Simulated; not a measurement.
**H₂O+ (doublet): correlated methods under varied settings at angle H2–O1–H3 = 103.1°**

Aim: run H₂O+ (doublet) at one geometry under a spread of methods and options, and see what each costs and gives.

Program: an electronic-structure code, Gaussian basis. Level of theory: the settings change from run to run. These are calculated values, not measurements.

11 further runs of the same task are left out: 3 for a mislabelled method, 5 that didn't finish, 3 set aside as unsound or not needed.

## (1) The geometry

The geometry derives from a PBE0/def2-TZVP stationary point (not a proven minimum). One angle is set to the value named; bond lengths are kept.

3 atoms, charge 1, spin multiplicity 2.

Atoms are counted from 1 here; the program's logs count them from 0.

Bond lengths: O1–H2 1.004 Å, O1–H3 1.004 Å. Angles: H2–O1–H3 103.1°.

## (2) BCCD(T)/def2-SVPD

Input file in.yaml:

```yaml
crystal:
  periodic: [false, false, false]
  atoms:
    - {symbol: O, position_ang: [0.000000, -0.069847, 0.000000]}
    - {symbol: H, position_ang: [0.000000, 0.554352, -0.786132]}
    - {symbol: H, position_ang: [0.000000, 0.554352, 0.786132]}
basis:
  gaussian: {orbitals: def2-SVPD}
total_charge: 1
magnetization: {spin_polarized: false, initial_magnetization: 1}
hamiltonian: {xc: {name: PBE0}, pseudopotentials: {relativity: scalar}}
correlation: {method: bccd_t, electrons: outside_noble_gas}
```

On the command line:

```
> dft run in.yaml --threads 1 --pin off --events-out ev --progress --plain --max-ram 2393MiB
```

Output, cut to the lines that bear on the results:

```text
Functional definition: PBE0
  name "PBE0"
  cite "Adamo & Barone, J. Chem. Phys. 110, 6158 (1999) doi:10.1063/1.478522"
  cite "Perdew, Burke & Ernzerhof, Phys. Rev. Lett. 77, 3865 (1996) doi:10.1103/PhysRevLett.77.3865"
  parent pbe
[...]
379 factors; integrals over basis functions are off by at most 1.1e-3 eV
[...]
mean field -2064.79232906 eV, -75.8797185265 hartree, gradient 6.1e-6 eV, S^2 0.750000; 0 other end points of the search recorded, 0 dependent functions left out
[...]
1 core orbitals not correlated: weight in the atoms' cores, before any rotation towards them, 1.000 or more for the frozen orbitals, at most 0.000 for the correlated occupied ones
reference -2057.40276775 eV, -75.6081571571 hartree; 4, 3 occupied and 34, 35 virtual orbitals, 379 factors
second order -4.40138562 eV of doubles, -0.13916892 eV of singles
cycle   1  -4.82322280 eV  change   -2.8e-1 eV  update   3.4e-2
[...]
cycle   9  -4.94277121 eV  change   -4.5e-6 eV  update   8.2e-6
perturbative correction -0.08018344 eV, -0.0029466870 hartree
Total energy: -2062.42572240 eV, -75.7927473357 hartree
Relativity: scalar
```

Wall time 1.2 s (1 thread of Arm Neoverse V1, shared host).

From the report: correlation -5.0230 eV; largest double amplitude 0.03.

## (3) CISDT/cc-pVDZ

Input file in.yaml:

```yaml
crystal:
  periodic: [false, false, false]
  atoms:
    - {symbol: O, position_ang: [0.000000, -0.069847, 0.000000]}
    - {symbol: H, position_ang: [0.000000, 0.554352, -0.786132]}
    - {symbol: H, position_ang: [0.000000, 0.554352, 0.786132]}
basis:
  gaussian: {orbitals: cc-pVDZ}
total_charge: 1
magnetization: {spin_polarized: false, initial_magnetization: 1}
correlation: {active_space: {ras: {orbitals: [3, 1, 19], electrons: 7, max_holes: 3, max_particles: 3}, fixed_orbitals: true}}
```

Launched as before.

Output:

```text
Functional definition: HF
  name "HF"
  cite "Fock, Z. Phys. 61, 126 (1930) doi:10.1007/BF01340294"
  parent pbe
  exchange = exact_x
  correlation = 0
217 factors; integrals over basis functions are off by at most 1.2e-3 eV
mean field evaluation 1: about -2055.9248 eV, gradient 3.3e1 eV
mean field evaluation 2: about -2055.9241 eV, gradient 3.3e1 eV
mean field evaluation 4: about -2057.9363 eV, gradient 1.5e0 eV
mean field evaluation 8: about -2057.9438 eV, gradient 2.0e-4 eV
mean field -2057.94381657 eV, -75.6280403345 hartree, gradient 2.7e-6 eV, S^2 0.750000; 0 other end points of the search recorded, 0 dependent functions left out
reference -2057.94381657 eV, -75.6280403345 hartree; 5, 4 occupied and 19, 20 virtual orbitals, 217 factors
state -2062.66790943 eV, -75.8016475451 hartree
Total energy: -2062.66790943 eV, -75.8016475451 hartree
```

Run time: 1.2 s. Hardware: 1 thread of Arm Neoverse V1, shared host.

From the report: 40,608 determinants.

## (4) MRCISD+Q(relaxed)(3,6)/6-31G

Input file in.yaml:

```yaml
crystal:
  periodic: [false, false, false]
  atoms:
    - {symbol: O, position_ang: [0.000000, -0.069847, 0.000000]}
    - {symbol: H, position_ang: [0.000000, 0.554352, -0.786132]}
    - {symbol: H, position_ang: [0.000000, 0.554352, 0.786132]}
basis:
  gaussian: {orbitals: 6-31G, fitting: {mean_field: def2-universal-jkfit}, point_charges: [{charge: -1.00, position_ang: [3.460, -0.889, -0.916]}]}
total_charge: 1
magnetization: {spin_polarized: false, initial_magnetization: 1}
correlation: {method: fic_mrcisd_q_relaxed, electrons: outside_noble_gas, active_space: {window: {electrons: 3, orbitals: 6}}}
accuracy: high
```

Launched as before.

Output, cut to the lines that bear on the results:

```text
Functional definition: HF
  name "HF"
  cite "Fock, Z. Phys. 61, 126 (1930) doi:10.1007/BF01340294"
  parent pbe
[...]
113 factors; integrals over basis functions are off by at most 2.8e-2 eV
[...]
mean field -2060.30555769 eV, -75.7148327199 hartree, gradient 1.4e-8 eV, S^2 0.750000; 0 other end points of the search recorded, 0 dependent functions left out
reference -2060.30555769 eV, -75.7148327199 hartree; 5, 4 occupied and 8, 9 virtual orbitals, 113 factors
state -2061.21391172 eV, -75.7482141148 hartree
contracted CI cycle   1: correlation 0.00000000 eV, 0.0000000000 hartree, residual 1.33e1 eV
contracted CI cycle   2: correlation -1.90160470 eV, -0.0698826839 hartree, residual 2.72e0 eV
contracted CI cycle   3: correlation -1.99832200 eV, -0.0734369790 hartree, residual 1.05e0 eV
contracted CI cycle   4: correlation -2.01421214 eV, -0.0740209308 hartree, residual 3.86e-1 eV
[...]
contracted CI cycle   9: correlation -2.01660321 eV, -0.0741088009 hartree, residual 3.05e-3 eV
contracted CI cycle  10: correlation -2.01660352 eV, -0.0741088124 hartree, residual 2.53e-3 eV
contracted CI cycle  11: correlation -2.01660368 eV, -0.0741088183 hartree, residual 1.40e-3 eV
contracted CI cycle  12: correlation -2.01660371 eV, -0.0741088196 hartree, residual 5.93e-4 eV
contracted CI cycle  13: correlation -2.01660372 eV, -0.0741088198 hartree, residual 2.56e-4 eV
contracted CI cycle  14: correlation -2.01660372 eV, -0.0741088198 hartree, residual 1.15e-4 eV
contracted CI cycle  15: correlation -2.01660372 eV, -0.0741088198 hartree, residual 4.71e-5 eV
contracted CI cycle  16: correlation -2.01660372 eV, -0.0741088198 hartree, residual 1.95e-5 eV
contracted CI cycle  17: correlation -2.01660372 eV, -0.0741088198 hartree, residual 7.69e-6 eV
state -2061.21391172 eV, -75.7482141148 hartree; corrected -2063.28442547 eV, -75.8243040914 hartree
Total energy: -2063.28442547 eV, -75.8243040914 hartree
```

It took 0.66 s on 1 thread of Arm Neoverse V1, shared host.

From the report: 90 determinants; active occupations 1.97, 1.00, 0.02, 0.00, 0.00, 0.00.

## (5) CISDT/6-31G*

Input file in.yaml:

```yaml
crystal:
  periodic: [false, false, false]
  atoms:
    - {symbol: O, position_ang: [0.000000, -0.069847, 0.000000]}
    - {symbol: H, position_ang: [0.000000, 0.554352, -0.786132]}
    - {symbol: H, position_ang: [0.000000, 0.554352, 0.786132]}
basis:
  gaussian: {orbitals: "6-31G*"}
total_charge: 1
magnetization: {spin_polarized: false, initial_magnetization: 1}
correlation: {active_space: {ras: {orbitals: [3, 1, 14], electrons: 7, max_holes: 3, max_particles: 3}, fixed_orbitals: true}}
```

The command is unchanged.

Output:

```text
Functional definition: HF
  name "HF"
  cite "Fock, Z. Phys. 61, 126 (1930) doi:10.1007/BF01340294"
  parent pbe
  exchange = exact_x
  correlation = 0
189 factors; integrals over basis functions are off by at most 5.8e-4 eV
mean field evaluation 1: about -2055.4174 eV, gradient 3.3e1 eV
mean field evaluation 2: about -2055.4173 eV, gradient 3.3e1 eV
mean field evaluation 4: about -2057.4077 eV, gradient 1.4e0 eV
mean field evaluation 8: about -2057.4143 eV, gradient 3.6e-4 eV
mean field -2057.41432395 eV, -75.6085818395 hartree, gradient 2.7e-6 eV, S^2 0.750000; 0 other end points of the search recorded, 0 dependent functions left out
reference -2057.41432395 eV, -75.6085818395 hartree; 5, 4 occupied and 14, 15 virtual orbitals, 189 factors
state -2061.74795819 eV, -75.7678399606 hartree
Total energy: -2061.74795819 eV, -75.7678399606 hartree
```

Run time: 0.75 s. Hardware: 1 thread of Arm Neoverse V1, shared host.

From the report: 16,806 determinants.

## (6) CCSD(T) on ROHF/cc-pVDZ

Input file in.yaml:

```yaml
crystal:
  periodic: [false, false, false]
  atoms:
    - {symbol: O, position_ang: [0.000000, -0.069847, 0.000000]}
    - {symbol: H, position_ang: [0.000000, 0.554352, -0.786132]}
    - {symbol: H, position_ang: [0.000000, 0.554352, 0.786132]}
basis:
  gaussian: {orbitals: cc-pVDZ}
total_charge: 1
magnetization: {spin_polarized: false, initial_magnetization: 1}
correlation: {method: ccsd_t, electrons: valence, diis_vectors: 2}
```

Launched as before.

Output, cut to the lines that bear on the results:

```text
Functional definition: HF
  name "HF"
  cite "Fock, Z. Phys. 61, 126 (1930) doi:10.1007/BF01340294"
  parent pbe
[...]
217 factors; integrals over basis functions are off by at most 1.2e-3 eV
[...]
mean field -2057.94381657 eV, -75.6280403345 hartree, gradient 2.7e-6 eV, S^2 0.750000; 1 other end points of the search recorded, 0 dependent functions left out
determinant -2057.94381657 eV, -75.6280403345 hartree, with singles and doubles -2062.70708997 eV, -75.8030874033 hartree
determinant -2055.64251851 eV, -75.5434691909 hartree, with singles and doubles -2060.35377802 eV, -75.7166047843 hartree
1 core orbitals not correlated: weight in the atoms' cores, before any rotation towards them, 1.000 or more for the frozen orbitals, at most 0.000 for the correlated occupied ones
reference -2057.94381657 eV, -75.6280403345 hartree; 4, 3 occupied and 19, 20 virtual orbitals, 217 factors
second order -4.23107465 eV of doubles, -0.08330758 eV of singles
cycle   1  -4.75805061 eV  change   -2.0e-1 eV  update   1.6e-2
[...]
cycle   9  -4.77409498 eV  change    1.3e-6 eV  update   5.6e-6
perturbative correction -0.06243295 eV, -0.0022943687 hartree
Total energy: -2062.78034450 eV, -75.8057794576 hartree
```

It took 0.39 s on 1 thread of Arm Neoverse V1, shared host.

From the report: correlation -4.8365 eV; T1 0.013; largest double amplitude 0.03.

## (7) MRCISD+Q(3,2)/def2-mTZVP

in.yaml, as its differences from that of step 6:

```diff
@@ -7,5 +7,5 @@
 basis:
-  gaussian: {orbitals: cc-pVDZ}
+  gaussian: {orbitals: def2-mTZVP}
 total_charge: 1
 magnetization: {spin_polarized: false, initial_magnetization: 1}
-correlation: {method: ccsd_t, electrons: valence, diis_vectors: 2}
+correlation: {method: fic_mrcisd_q, electrons: outside_noble_gas, active_space: {window: {electrons: 3, orbitals: 2}, states: [{multiplicity: 2, weights: [1, 0.5]}]}}
```

Same command.

Output, cut to the lines that bear on the results:

```text
Functional definition: HF
  name "HF"
  cite "Fock, Z. Phys. 61, 126 (1930) doi:10.1007/BF01340294"
  parent pbe
[...]
454 factors; integrals over basis functions are off by at most 2.2e-7 eV
[...]
mean field -2058.43516907 eV, -75.6460972057 hartree, gradient 5.6e-7 eV, S^2 0.750000; 0 other end points of the search recorded, 0 dependent functions left out
reference -2058.43516907 eV, -75.6460972057 hartree; 5, 4 occupied and 25, 26 virtual orbitals, 454 factors
state -2058.41076788 eV, -75.6452004786 hartree
state -2056.00194828 eV, -75.5566779913 hartree
contracted CI cycle   1: correlation 0.00000000 eV, 0.0000000000 hartree, residual 2.42e1 eV
contracted CI cycle   2: correlation -4.55563920 eV, -0.1674166528 hartree, residual 3.12e0 eV
contracted CI cycle   3: correlation -4.66536113 eV, -0.1714488591 hartree, residual 7.68e-1 eV
[...]
state -2058.41076788 eV, -75.6452004786 hartree; corrected -2063.30841486 eV, -75.8251856856 hartree
contracted CI cycle   1: correlation 0.00000000 eV, 0.0000000000 hartree, residual 2.43e1 eV
contracted CI cycle   2: correlation -4.58668618 eV, -0.1685576083 hartree, residual 3.20e0 eV
contracted CI cycle   3: correlation -4.69737160 eV, -0.1726252224 hartree, residual 7.62e-1 eV
contracted CI cycle   4: correlation -4.70379677 eV, -0.1728613430 hartree, residual 1.76e-1 eV
contracted CI cycle   5: correlation -4.70417453 eV, -0.1728752256 hartree, residual 3.94e-2 eV
contracted CI cycle   6: correlation -4.70419697 eV, -0.1728760500 hartree, residual 1.23e-2 eV
contracted CI cycle   7: correlation -4.70419886 eV, -0.1728761195 hartree, residual 3.14e-3 eV
contracted CI cycle   8: correlation -4.70419896 eV, -0.1728761233 hartree, residual 6.67e-4 eV
state -2056.00194828 eV, -75.5566779913 hartree; corrected -2060.93532757 eV, -75.7379763359 hartree
Total energy: -2062.51738576 eV, -75.7961159024 hartree
```

Wall time 0.42 s (1 thread of Arm Neoverse V1, shared host).

From the report: 1 determinant; active occupations (of the averaged states) 1.67, 1.33.

## (8) CCSDT(Q)/B on ROHF/cc-pVDZ

Input file in.yaml:

```yaml
crystal:
  periodic: [false, false, false]
  atoms:
    - {symbol: O, position_ang: [0.000000, -0.069847, 0.000000]}
    - {symbol: H, position_ang: [0.000000, 0.554352, -0.786132]}
    - {symbol: H, position_ang: [0.000000, 0.554352, 0.786132]}
basis:
  gaussian: {orbitals: cc-pVDZ, fitting: {mean_field: def2-universal-jkfit}}
total_charge: 1
magnetization: {spin_polarized: false, initial_magnetization: 1}
correlation: {method: ccsdt_q_b, electrons: all}
```

Launched as before.

Output, cut to the lines that bear on the results:

```text
Functional definition: HF
  name "HF"
  cite "Fock, Z. Phys. 61, 126 (1930) doi:10.1007/BF01340294"
  parent pbe
[...]
113 factors; integrals over basis functions are off by at most 2.3e-1 eV
[...]
mean field -2057.94331060 eV, -75.6280217406 hartree, gradient 1.7e-6 eV, S^2 0.750000; 1 other end points of the search recorded, 0 dependent functions left out
determinant -2057.94331060 eV, -75.6280217406 hartree, with singles and doubles -2062.75981706 eV, -75.8050250881 hartree
determinant -2055.64199796 eV, -75.5434500609 hartree, with singles and doubles -2060.40742162 eV, -75.7185761500 hartree
reference -2057.94331060 eV, -75.6280217406 hartree; 5, 4 occupied and 19, 20 virtual orbitals, 113 factors
second order -4.28849752 eV of doubles, -0.08421074 eV of singles
cycle   1  -4.70012172 eV  change   -3.3e-1 eV  update   3.7e-2
[...]
cycle  13  -4.89748491 eV  change   -5.3e-7 eV  update   4.4e-7
perturbative correction -0.00632620 eV, -0.0002324837 hartree
Total energy: -2062.84712172 eV, -75.8082334752 hartree
```

Run time: 4.5 s. Hardware: 1 thread of Arm Neoverse V1, shared host.

From the report: correlation -4.9038 eV; T1 0.012; largest double amplitude 0.04.

## (9) MP2 on UHF/cc-pVDZ

Input file in.yaml:

```yaml
crystal:
  periodic: [false, false, false]
  atoms:
    - {symbol: O, position_ang: [0.000000, -0.069847, 0.000000]}
    - {symbol: H, position_ang: [0.000000, 0.554352, -0.786132]}
    - {symbol: H, position_ang: [0.000000, 0.554352, 0.786132]}
basis:
  gaussian: {orbitals: cc-pVDZ}
total_charge: 1
magnetization: {spin_polarized: true, initial_magnetization: 1}
correlation: {method: mp2, electrons: all}
accuracy: high
output: {forces: true}
```

Same command.

Output, cut to the lines that bear on the results:

```text
Functional definition: HF
  name "HF"
  cite "Fock, Z. Phys. 61, 126 (1930) doi:10.1007/BF01340294"
  parent pbe
[...]
435 factors; integrals over basis functions are off by at most 3.1e-9 eV
[...]
mean field -2058.07013012 eV, -75.6326822718 hartree, gradient 1.6e-8 eV, S^2 0.757052; 0 other end points of the search recorded, 0 dependent functions left out
reference -2058.07013012 eV, -75.6326822718 hartree; 5, 4 occupied and 19, 20 virtual orbitals, 435 factors
second order -4.24553060 eV of doubles, -0.00000000 eV of singles
[...]
Total energy: -2062.31566071 eV, -75.7887026435 hartree
Atom 0 at     0.000000    -0.069847     0.000000 Å, force     0.000000     0.395438     0.000000 eV/Å
Atom 1 at     0.000000     0.554352    -0.786132 Å, force     0.000000    -0.197719    -0.259261 eV/Å
Atom 2 at     0.000000     0.554352     0.786132 Å, force     0.000000    -0.197719     0.259261 eV/Å
Dipole moment:     0.000000     0.485920     0.000000 e Å
```

Wall time 0.21 s (1 thread of Arm Neoverse V1, shared host).

From the report: ⟨S²⟩ of the determinant 0.757 (pure doublet: 0.75).

## (10) CCSD/def2-SVPD

Input file in.yaml:

```yaml
crystal:
  periodic: [false, false, false]
  atoms:
    - {symbol: O, position_ang: [0.000000, -0.069847, 0.000000]}
    - {symbol: H, position_ang: [0.000000, 0.554352, -0.786132]}
    - {symbol: H, position_ang: [0.000000, 0.554352, 0.786132]}
basis:
  gaussian: {orbitals: def2-SVPD, point_charges: [{charge: 0.50, position_ang: [3.171, -0.361, -0.700]}]}
total_charge: 1
magnetization: {spin_polarized: true, initial_magnetization: 1}
hamiltonian: {xc: {name: PBE}}
correlation: {method: ccsd, electrons: valence, diis_vectors: 1}
scf: {lower_state_search: off}
```

The command is unchanged.

Output, cut to the lines that bear on the results:

```text
Functional definition: PBE
  name "PBE"
  cite "Perdew, Burke & Ernzerhof, Phys. Rev. Lett. 77, 3865 (1996) doi:10.1103/PhysRevLett.77.3865"
  parent pbe
[...]
379 factors; integrals over basis functions are off by at most 1.1e-3 eV
[...]
mean field -2061.28483871 eV, -75.7508206336 hartree, gradient 1.0e-6 eV, S^2 0.752244; 0 other end points of the search recorded, 0 dependent functions left out
1 core orbitals not correlated: weight in the atoms' cores, before any rotation towards them, 1.000 or more for the frozen orbitals, at most 0.000 for the correlated occupied ones
reference -2054.00738428 eV, -75.4833791162 hartree; 4, 3 occupied and 34, 35 virtual orbitals, 379 factors
second order -4.40760094 eV of doubles, -0.12399906 eV of singles
cycle   1  -4.77725786 eV  change   -2.5e-1 eV  update   3.3e-2
[...]
cycle  15  -4.89682062 eV  change    4.5e-6 eV  update   5.8e-6
Total energy: -2058.90420491 eV, -75.6633339549 hartree
Checks for a lower state left out: stability, starts, cluster_reference, orbital_swaps, neighbouring_geometries, increment
```

Run time: 0.66 s. Hardware: 1 thread of Arm Neoverse V1, shared host.

From the report: ⟨S²⟩ of the determinant 0.752 (pure doublet: 0.75); correlation -4.8968 eV; T1 0.009; largest double amplitude 0.03. The orbitals are Kohn-Sham ones, so correlation energy and T1 don't compare with those on Hartree-Fock orbitals.

## (11) All runs side by side

Where basis and cores are those of an earlier FCI/cc-pVDZ run (-2062.7936 eV), and the state is the same kind, the miss against it is given.

```tsv
level	correlated	functions	energy (eV)	from FCI (meV)	time
BCCD(T)/def2-SVPD (on PBE0 orbitals, relativity set)	outside noble gas	39	-2062.4257		1.2 s
CISDT/cc-pVDZ	outside noble gas	24	-2062.6679	125.7	1.2 s
MRCISD+Q(relaxed)(3,6)/6-31G (beside a point charge)	outside noble gas	13	-2063.2844		0.66 s
CISDT/6-31G*	outside noble gas	19	-2061.7480		0.75 s
CCSD(T) on ROHF/cc-pVDZ	valence	24	-2062.7803	13.3	0.39 s
MRCISD+Q(3,2)/def2-mTZVP (mean of several states)	outside noble gas	30	-2062.5174		0.42 s
CCSDT(Q)/B on ROHF/cc-pVDZ	all	24	-2062.8471		4.5 s
MP2 on UHF/cc-pVDZ	all	24	-2062.3157		0.21 s
CCSD/def2-SVPD (beside a point charge, on PBE orbitals)	valence	39	-2058.9042		0.66 s
```

## (12) Outcome

| quantity | value |
| --- | --- |
| runs | 9 |
| quickest | MP2 on UHF/cc-pVDZ, 0.21 s |
| slowest | CCSDT(Q)/B on ROHF/cc-pVDZ, 4.5 s |

In words: Total energies in different bases, with other cores or another treatment of relativity can't be set against each other. CCSDT(Q)/B on ROHF/cc-pVDZ took 21 times as long as MP2 on UHF/cc-pVDZ; the jobs differ in more than the method. Among the correlated runs with a miss given, it spans +13 to +126 meV.
